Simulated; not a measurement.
### Question
BeSe (zinc blende, space group No. 216) is relaxed with DFT-PBEsol with PAW potentials. What lattice parameters of the conventional cell result?

### Answer
a = 5.129 Å.

### Question
Is it a metal or does it have a gap at this level?

### Answer
A gap of 2.47 eV, indirect.

Measured, for comparison: gap (eV) 4.00 [temperature not stated; as given in arXiv:1807.05623] against 2.47 (2.32 with spin–orbit coupling); HSE06 3.45; a (Å) 5.139 [temperature not stated; as given in Fabio Bernardini, Maria Peressi, Vincenzo Fiorentini, Physical review. B, Condensed matter (2000), arXiv:cond-mat/0007180] against 5.129. The calculation is for a static lattice.

Space group F-43m (zinc blende). The cell was relaxed with PBEsol under the symmetry of its start. Scalar-relativistic: spin–orbit coupling is off unless named, which matters more the heavier the elements.

Potentials: the earlier of the program's two PAW sets. The files were generated under PBE; for other functionals the program regenerates the frozen cores, and for LDA and PBEsol the local potential too.
